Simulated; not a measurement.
# PH (triplet): trial inputs and their diagnosis at distance P1–H2 = 1.148 Å

3 inputs are run for PH (triplet) as typed; the log has to tell whether the result can be used and what must change.

The runs use an electronic-structure code, Gaussian basis; the settings change from run to run.

19 further runs of the same task are left out: 1 for a known fault of the program, 16 that didn't finish, 2 set aside as unsound or not needed.

### 1 What is computed

The geometry derives from a PBE0/def2-TZVP stationary point (not a proven minimum). One bond is set to the value named and the two fragments are kept rigid.

2 atoms, charge 0, spin multiplicity 3.

Atoms are counted from 1 here; the program's logs count them from 0.

Bond lengths: P1–H2 1.148 Å.

### 2 Attempt 1

File in.yaml:

```yaml
crystal:
  periodic: [false, false, false]
  atoms:
    - {symbol: P, position_ang: [0.000000, 0.000000, 0.000000]}
    - {symbol: H, position_ang: [0.000000, 0.000000, 1.148000]}
basis:
  gaussian: {orbitals: 6-31G, point_charges: [{charge: 1.00, position_ang: [4.048, -0.708, 0.853]}]}
magnetization: {spin_polarized: false, initial_magnetization: 2}
hamiltonian: {xc: pbe}
correlation: {method: fic_mrcisd_q, electrons: all, active_space: {window: {electrons: 4, orbitals: 4}}}
```

Run with:

```bash
> dft run in.yaml --threads 1 --pin off --events-out ev --progress --plain --max-ram 2393MiB
```

Standard output:

```text
Error: invalid value for `correlation.active_space`: it starts from restricted Hartree–Fock orbitals; set hamiltonian.xc: hf without magnetization.spin_polarized
```

Wall time 0.03 s (1 thread of Intel Xeon at 2.50GHz, shared host).

**Diagnosis.** The run was refused. An active space is asked on a functional's orbitals. Fix: start from Hartree-Fock.

### 3 Attempt 2

File in.yaml:

```yaml
crystal:
  periodic: [false, false, false]
  atoms:
    - {symbol: P, position_ang: [0.000000, 0.000000, 0.000000]}
    - {symbol: H, position_ang: [0.000000, 0.000000, 1.148000]}
basis:
  gaussian: {orbitals: cc-pVDZ}
magnetization: {spin_polarized: false, initial_magnetization: 2}
correlation: {active_space: {window: {electrons: 4, orbitals: 4}, places: [1, 2]}}
accuracy: high
```

Launched as before.

Standard output:

```text
Error: invalid value for `correlation.active_space`: name one of window, places and ras
```

Run time: 0.03 s. Hardware: 1 thread of Intel Xeon at 2.50GHz, shared host.

**Diagnosis.** The run was refused. The active space is defined twice. To mend it, keep one definition.

### 4 Attempt 3

File in.yaml:

```yaml
crystal:
  periodic: [false, false, false]
  atoms:
    - {symbol: P, position_ang: [0.050000, 0.050000, 1.198000]}
    - {symbol: H, position_ang: [0.000000, 0.000000, 1.148000]}
basis:
  gaussian: {orbitals: cc-pVTZ-DK, fitting: {mean_field: def2-universal-jkfit}}
magnetization: {spin_polarized: false, initial_magnetization: 2}
hamiltonian: {xc: {name: PBE}}
correlation: {method: ccsdt, electrons: valence, diis_vectors: 4}
scf: {omitted_lower_state_checks: [cluster_reference]}
```

Same command.

Standard output, shortened:

```text
Functional definition: PBE
  name "PBE"
  cite "Perdew, Burke & Ernzerhof, Phys. Rev. Lett. 77, 3865 (1996) doi:10.1103/PhysRevLett.77.3865"
  parent pbe
[...]
146 factors; integrals over basis functions are off by at most 4.2e-1 eV
[...]
mean field -7807.22647571 eV, -286.9102810542 hartree, gradient 1.0e-6 eV, S^2 2.000000; 9 other end points of the search recorded, 0 dependent functions left out
5 core orbitals not correlated: weight in the atoms' cores, before any rotation towards them, 0.988 or more for the frozen orbitals, at most 0.004 for the correlated occupied ones
reference -7794.62527254 eV, -286.4471953789 hartree; 4, 2 occupied and 39, 41 virtual orbitals, 146 factors
second order -3.31406277 eV of doubles, -0.16434235 eV of singles
cycle   1  -3.91217671 eV  change   -4.3e-1 eV  update   5.1e-2
[...]
cycle  14  -4.19497010 eV  change   -2.7e-7 eV  update   1.5e-7
Total energy: -7798.82024264 eV, -286.6013576868 hartree
Relativity: scalar
Checks for a lower state left out: cluster_reference
```

Run time: 21 s. Hardware: 1 thread of Intel Xeon at 2.50GHz, shared host.

Diagnosis: The run converged, which proves nothing about the input. One atom lies on top of another. The shortest distance is 0.09 Å, against 1.15 Å in the geometry of step 1. Its energy belongs to another geometry. Fix: restore its position.

### 5 How the runs ended

| attempt | level | ended | cause | time |
| --- | --- | --- | --- | --- |
| 1 | MRCISD+Q(4,4)/6-31G | refused | an active space is asked on a functional's orbitals | 0.03 s |
| 2 | CASSCF(4,4)/cc-pVDZ | refused | the active space is defined twice | 0.03 s |
| 3 | CCSDT/cc-pVTZ-DK | converged | one atom lies on top of another | 21 s |

2 refused, 1 converged. The input that converges on a wrong geometry or spin is the dangerous one: no error points at it, so geometry and ⟨S²⟩ have to be checked.
